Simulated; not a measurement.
**Question.** CuCl (zinc blende, F-43m) is relaxed with LDA (plane waves, PAW). What lattice parameters of the conventional cell result?

**Answer.** a = 5.208 Å.

**Question.** Is it a metal or does it have a gap at this level?

**Answer.** A gap of 0.63 eV, direct.

Measured, for comparison: gap (eV) 3.39 [0 K or low temperature; 2 K; as given in arXiv:1206.3780] against 0.63; a (Å) 5.409 [0 K or low temperature; extrapolated to low temperature; as given in arXiv:1206.3780] against 5.208. The calculation is for a static lattice.

The LDA relaxation kept the symmetry of its start; phonons on a q-mesh show no instability. No spin polarisation was allowed.

Potentials: the later of the program's two PAW sets.
